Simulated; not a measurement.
# AlBHO (doublet): correlated methods under varied settings at a displaced geometry (v2)

Aim: run AlBHO (doublet) at one geometry under a spread of methods and options, and see what each costs and gives.

Program: an electronic-structure code, Gaussian basis. Level of theory: the settings change from run to run. These are calculated values, not measurements.

17 further runs of the same task are left out: 6 that didn't finish, 11 set aside as unsound or not needed.

**1. What is computed**

The geometry is a PBE0/def2-TZVP stationary point (not a proven minimum) with its atoms shifted at random (size 0.100 Å).

4 atoms, charge 0, spin multiplicity 2.

Atoms are counted from 1 here; the program's logs count them from 0.

Bond lengths: B1–Al2 2.025 Å, B1–H4 1.206 Å, Al2–O3 1.609 Å. Angles: Al2–B1–H4 173.9°, B1–Al2–O3 172.5°.

**2. CCSD/6-31G**

File in.yaml:

```yaml
crystal:
  periodic: [false, false, false]
  atoms:
    - {symbol: B, position_ang: [0.064568, 0.023749, 1.109841]}
    - {symbol: Al, position_ang: [-0.100306, 0.032123, -0.907965]}
    - {symbol: O, position_ang: [-0.023685, -0.000301, -2.515045]}
    - {symbol: H, position_ang: [0.059423, -0.055571, 2.313169]}
basis:
  gaussian: {orbitals: 6-31G}
magnetization: {spin_polarized: false, initial_magnetization: 1}
hamiltonian: {xc: {name: PBE0}}
correlation: {method: ccsd, electrons: outside_noble_gas, diis_vectors: 2}
scf: {lower_state_search: light}
```

On the command line:

```
$ dft run in.yaml --threads 1 --pin off --events-out ev --progress --plain --max-ram 2393MiB
```

Output, shortened:

```text
Functional definition: PBE0
  name "PBE0"
  cite "Adamo & Barone, J. Chem. Phys. 110, 6158 (1999) doi:10.1063/1.478522"
  cite "Perdew, Burke & Ernzerhof, Phys. Rev. Lett. 77, 3865 (1996) doi:10.1103/PhysRevLett.77.3865"
  parent pbe
[...]
372 factors; integrals over basis functions are off by at most 2.5e-4 eV
[...]
mean field -9324.87547517 eV, -342.6828530850 hartree, gradient 1.5e-6 eV, S^2 0.750000; 2 other end points of the search recorded, 0 dependent functions left out
[...]
unrestricted determinant -9302.28384366 eV, -341.8526259402 hartree, S^2 1.3723
7 core orbitals not correlated: weight in the atoms' cores, before any rotation towards them, 1.000 or more for the frozen orbitals, at most 0.000 for the correlated occupied ones
reference -9301.69716026 eV, -341.8310657227 hartree; 7, 6 occupied and 19, 20 virtual orbitals, 372 factors
second order -7.03365157 eV of doubles, -0.44468014 eV of singles
cycle   1  -5.51864488 eV  change     1.9e0 eV  update   3.0e-1
[...]
cycle  55  -6.63336599 eV  change    7.8e-6 eV  update   1.5e-5
Total energy: -9308.33052624 eV, -342.0748374264 hartree
```

It took 2.6 s on 1 thread of AMD EPYC 9R45, shared host.

From the report: correlation -6.6334 eV; T1 0.018; largest double amplitude 0.06. The orbitals are Kohn-Sham ones, so correlation energy and T1 don't compare with those on Hartree-Fock orbitals.

**3. BCCD(T) on UHF/cc-pVDZ**

File in.yaml:

```yaml
crystal:
  periodic: [false, false, false]
  atoms:
    - {symbol: B, position_ang: [0.064568, 0.023749, 1.109841]}
    - {symbol: Al, position_ang: [-0.100306, 0.032123, -0.907965]}
    - {symbol: O, position_ang: [-0.023685, -0.000301, -2.515045]}
    - {symbol: H, position_ang: [0.059423, -0.055571, 2.313169]}
basis:
  gaussian: {orbitals: cc-pVDZ, fitting: {mean_field: def2-universal-jkfit}}
magnetization: {spin_polarized: true, initial_magnetization: 1}
correlation: {method: bccd_t, electrons: outside_noble_gas}
accuracy: high
scf: {omitted_lower_state_checks: [cluster_reference]}
```

The command is unchanged.

Output, shortened:

```text
Functional definition: HF
  name "HF"
  cite "Fock, Z. Phys. 61, 126 (1930) doi:10.1007/BF01340294"
  parent pbe
[...]
298 factors; integrals over basis functions are off by at most 2.6e-1 eV
[...]
mean field -9304.32148249 eV, -341.9275077860 hartree, gradient 3.1e-8 eV, S^2 0.762109; 11 other end points of the search recorded, 0 dependent functions left out
7 core orbitals not correlated: weight in the atoms' cores, before any rotation towards them, 1.000 or more for the frozen orbitals, at most 0.000 for the correlated occupied ones
reference -9304.32148249 eV, -341.9275077860 hartree; 7, 6 occupied and 37, 38 virtual orbitals, 298 factors
second order -8.57839402 eV of doubles, -0.00000000 eV of singles
cycle   1  -8.19052743 eV  change    3.9e-1 eV  update   1.8e-1
[...]
cycle  53  -8.88851319 eV  change    1.2e-9 eV  update  7.1e-10
perturbative correction -0.48274851 eV, -0.0177406806 hartree
Total energy: -9313.69274419 eV, -342.2718953014 hartree
Checks for a lower state left out: cluster_reference
```

Run time: 3.7 s. Hardware: 1 thread of AMD EPYC 9R45, shared host.

From the report: ⟨S²⟩ of the determinant 0.762 (pure doublet: 0.75); correlation -9.3713 eV; largest double amplitude 0.04.

**4. CCSD on UHF/STO-3G**

File in.yaml:

```yaml
crystal:
  periodic: [false, false, false]
  atoms:
    - {symbol: B, position_ang: [0.064568, 0.023749, 1.109841]}
    - {symbol: Al, position_ang: [-0.100306, 0.032123, -0.907965]}
    - {symbol: O, position_ang: [-0.023685, -0.000301, -2.515045]}
    - {symbol: H, position_ang: [0.059423, -0.055571, 2.313169]}
basis:
  gaussian: {orbitals: STO-3G}
magnetization: {spin_polarized: true, initial_magnetization: 1}
hamiltonian: {pseudopotentials: {relativity: scalar}}
correlation: {method: ccsd, electrons: valence}
```

Launched as before.

Output, shortened:

```text
Functional definition: HF
  name "HF"
  cite "Fock, Z. Phys. 61, 126 (1930) doi:10.1007/BF01340294"
  parent pbe
[...]
241 factors; integrals over basis functions are off by at most 1.3e-4 eV
[...]
mean field -9197.29749411 eV, -337.9944487564 hartree, gradient 1.1e-7 eV, S^2 1.488294; 23 other end points of the search recorded, 0 dependent functions left out
determinant -9197.29749411 eV, -337.9944487564 hartree, with singles and doubles -9201.25413808 eV, -338.1398527405 hartree
determinant -9197.13959169 eV, -337.9886459497 hartree, with singles and doubles -9201.26357415 eV, -338.1401995095 hartree
determinant -9197.12318700 eV, -337.9880430884 hartree, with singles and doubles -9201.28536366 eV, -338.1410002595 hartree
determinant -9197.03369954 eV, -337.9847544847 hartree, with singles and doubles -9201.25898412 eV, -338.1400308290 hartree
[...]
determinant -9197.12318700 eV, -337.9880430884 hartree, with singles and doubles -9201.41194206 eV, -338.1456519297 hartree
determinant -9197.03369954 eV, -337.9847544847 hartree, with singles and doubles -9201.36149733 eV, -338.1437981201 hartree
determinant -9197.03349211 eV, -337.9847468619 hartree, with singles and doubles -9201.23674647 eV, -338.1392136106 hartree
[...]
7 core orbitals not correlated: weight in the atoms' cores, before any rotation towards them, 0.999 or more for the frozen orbitals, at most 0.000 for the correlated occupied ones
reference -9197.13959169 eV, -337.9886459497 hartree; 7, 6 occupied and 6, 7 virtual orbitals, 241 factors
second order -2.40913865 eV of doubles, -0.00000000 eV of singles
cycle   1  -4.23753297 eV  change   -2.1e-6 eV  update   4.2e-6
cycle   2  -4.23753740 eV  change   -4.4e-6 eV  update   3.4e-6
WARN: the results are in doubt because among natural orbitals full CI differs from the method by -0.409 eV
Total energy: -9201.37712909 eV, -338.1443725767 hartree
Relativity: scalar
In doubt: among natural orbitals full CI differs from the method by -0.409 eV
```

Wall time 2.3 s (1 thread of AMD EPYC 9R45, shared host).

From the report: ⟨S²⟩ of the determinant 1.391 (pure doublet: 0.75); correlation -4.2375 eV; T1 0.112; largest double amplitude 0.10. The determinant is far from a pure spin state, so its energy mixes those of several spin states (harmless only where they are near-degenerate, as at dissociation). The program marks this result as in doubt; its last lines say why.

**5. HF/cc-pVDZ**

Edit in.yaml of step 4 so:

```diff
@@ -8,5 +8,5 @@
 basis:
-  gaussian: {orbitals: STO-3G}
+  gaussian: {orbitals: cc-pVDZ, fitting: {mean_field: def2-universal-jkfit}, point_charges: [{charge: -0.50, position_ang: [4.110, -0.990, 0.580]}]}
 magnetization: {spin_polarized: true, initial_magnetization: 1}
-hamiltonian: {pseudopotentials: {relativity: scalar}}
-correlation: {method: ccsd, electrons: valence}
+hamiltonian: {xc: hf}
+output: {forces: true, orbitals: {seedname: orbitals}}
```

Same command.

Output, shortened:

```text
Functional definition: HF
  name "HF"
  cite "Fock, Z. Phys. 61, 126 (1930) doi:10.1007/BF01340294"
  parent pbe
[...]
298 factors; integrals over basis functions are off by at most 2.6e-1 eV
[...]
mean field -9304.54381954 eV, -341.9356785219 hartree, gradient 1.8e-7 eV, S^2 0.762346; 6 other end points of the search recorded, 0 dependent functions left out
[...]
reference -9304.54381954 eV, -341.9356785219 hartree; 14, 13 occupied and 37, 38 virtual orbitals, 298 factors
Total energy: -9304.54381954 eV, -341.9356785219 hartree
Atom 0 at     0.064568     0.023749     1.109841 Å, force    -0.190328     0.073226     0.959150 eV/Å
Atom 1 at    -0.100306     0.032123    -0.907965 Å, force     0.624930    -0.208764    -0.837093 eV/Å
Atom 2 at    -0.023685    -0.000301    -2.515045 Å, force    -0.368139     0.110483     0.470110 eV/Å
Atom 3 at     0.059423    -0.055571     2.313169 Å, force     0.073551    -0.005965    -0.625888 eV/Å
Dipole moment:     0.008506     0.002380     1.354895 e Å
```

It took 1.5 s on 1 thread of AMD EPYC 9R45, shared host.

From the report: ⟨S²⟩ of the determinant 0.762 (pure doublet: 0.75).

**6. CCSD(T) on UHF/cc-pVDZ**

File in.yaml:

```yaml
crystal:
  periodic: [false, false, false]
  atoms:
    - {symbol: B, position_ang: [0.064568, 0.023749, 1.109841]}
    - {symbol: Al, position_ang: [-0.100306, 0.032123, -0.907965]}
    - {symbol: O, position_ang: [-0.023685, -0.000301, -2.515045]}
    - {symbol: H, position_ang: [0.059423, -0.055571, 2.313169]}
basis:
  gaussian: {orbitals: cc-pVDZ}
magnetization: {spin_polarized: true, initial_magnetization: 1}
correlation: {method: ccsd_t, electrons: valence}
output: {forces: true}
```

Same command.

Output, shortened:

```text
Functional definition: HF
  name "HF"
  cite "Fock, Z. Phys. 61, 126 (1930) doi:10.1007/BF01340294"
  parent pbe
[...]
486 factors; integrals over basis functions are off by at most 8.3e-4 eV
[...]
mean field -9304.32270385 eV, -341.9275526700 hartree, gradient 3.4e-8 eV, S^2 0.762109; 14 other end points of the search recorded, 0 dependent functions left out
determinant -9304.32270385 eV, -341.9275526700 hartree, with singles and doubles -9313.29472853 eV, -342.2572684957 hartree
determinant -9304.30399408 eV, -341.9268650988 hartree, with singles and doubles -9313.27814908 eV, -342.2566592122 hartree
determinant -9303.36824031 eV, -341.8924767817 hartree, with singles and doubles -9311.04978495 eV, -342.1747683408 hartree
determinant -9302.69824654 eV, -341.8678549649 hartree, with singles and doubles -9310.47330823 eV, -342.1535832120 hartree
[...]
7 core orbitals not correlated: weight in the atoms' cores, before any rotation towards them, 1.000 or more for the frozen orbitals, at most 0.000 for the correlated occupied ones
reference -9304.32270385 eV, -341.9275526700 hartree; 7, 6 occupied and 37, 38 virtual orbitals, 486 factors
second order -8.57902029 eV of doubles, -0.00000000 eV of singles
cycle   1  -8.97331574 eV  change   -5.0e-7 eV  update   8.5e-6
[...]
cycle   6  -8.97331502 eV  change    1.9e-9 eV  update   8.6e-9
perturbative correction -0.39146859 eV, -0.0143862054 hartree
[...]
Total energy: -9313.68748746 eV, -342.2717021199 hartree
Atom 0 at     0.064568     0.023749     1.109841 Å, force     0.043111     0.026678     0.641826 eV/Å
Atom 1 at    -0.100306     0.032123    -0.907965 Å, force    -0.003362    -0.014333     1.391201 eV/Å
Atom 2 at    -0.023685    -0.000301    -2.515045 Å, force     0.006013    -0.012399    -1.790857 eV/Å
Atom 3 at     0.059423    -0.055571     2.313169 Å, force    -0.045762     0.000053    -0.242170 eV/Å
Dipole moment:    -0.063687     0.019246     0.960252 e Å
```

Wall time 15 s (1 thread of AMD EPYC 9R45, shared host).

From the report: ⟨S²⟩ of the determinant 0.762 (pure doublet: 0.75); correlation -9.3648 eV; T1 0.039; largest double amplitude 0.05.

**7. CCSD/def2-SVP**

Edit in.yaml of step 6 so:

```diff
@@ -8,5 +8,6 @@
 basis:
-  gaussian: {orbitals: cc-pVDZ}
-magnetization: {spin_polarized: true, initial_magnetization: 1}
-correlation: {method: ccsd_t, electrons: valence}
-output: {forces: true}
+  gaussian: {orbitals: def2-SVP}
+magnetization: {spin_polarized: false, initial_magnetization: 1}
+hamiltonian: {xc: {name: B3LYP}}
+correlation: {method: ccsd, electrons: all}
+scf: {lower_state_search: light}
```

Same command.

Output, shortened:

```text
Functional definition: B3LYP
  name "B3LYP"
  cite "Stephens, Devlin, Chabalowski & Frisch, J. Phys. Chem. 98, 11623 (1994) doi:10.1021/j100096a001"
  cite "Becke, Phys. Rev. A 38, 3098 (1988) doi:10.1103/PhysRevA.38.3098"
  cite "Lee, Yang & Parr, Phys. Rev. B 37, 785 (1988) doi:10.1103/PhysRevB.37.785"
  cite "Vosko, Wilk & Nusair, Can. J. Phys. 58, 1200 (1980) doi:10.1139/p80-159"
[...]
481 factors; integrals over basis functions are off by at most 1.1e-3 eV
[...]
mean field -9329.34014223 eV, -342.8469265731 hartree, gradient 1.1e-8 eV, S^2 0.750000; 2 other end points of the search recorded, 0 dependent functions left out
[...]
reference -9299.19428128 eV, -341.7390866167 hartree; 14, 13 occupied and 37, 38 virtual orbitals, 481 factors
second order -9.93356394 eV of doubles, -0.58228424 eV of singles
cycle   1  -8.84421207 eV  change     1.6e0 eV  update   2.7e-1
[...]
cycle  21  -9.89129686 eV  change   -4.3e-6 eV  update   3.2e-5
Total energy: -9309.08557814 eV, -342.1025850719 hartree
```

Wall time 7.5 s (1 thread of AMD EPYC 9R45, shared host).

From the report: correlation -9.8913 eV; T1 0.014; largest double amplitude 0.05. The orbitals are Kohn-Sham ones, so correlation energy and T1 don't compare with those on Hartree-Fock orbitals.

**8. All runs side by side**

 † marks a result that the program doubts.

| level | correlated | functions | energy (eV) | time |
| --- | --- | --- | --- | --- |
| CCSD/6-31G (on PBE0 orbitals) | outside noble gas | 33 | -9308.3305 | 2.6 s |
| BCCD(T) on UHF/cc-pVDZ | outside noble gas | 51 | -9313.6927 | 3.7 s |
| CCSD on UHF/STO-3G (relativity set) † | valence | 20 | -9201.3771 | 2.3 s |
| HF/cc-pVDZ (beside a point charge) |  | 51 | -9304.5438 | 1.5 s |
| CCSD(T) on UHF/cc-pVDZ | valence | 51 | -9313.6875 | 15 s |
| CCSD/def2-SVP (on B3LYP orbitals) | all | 51 | -9309.0856 | 7.5 s |

**9. What came out**

| quantity | value |
| --- | --- |
| runs | 6 |
| quickest | HF/cc-pVDZ (beside a point charge), 1.5 s |
| slowest | CCSD(T) on UHF/cc-pVDZ, 15 s |

Total energies in different bases, with other cores or another treatment of relativity can't be set against each other. CCSD(T) on UHF/cc-pVDZ took 10 times as long as HF/cc-pVDZ (beside a point charge); the jobs differ in more than the method.
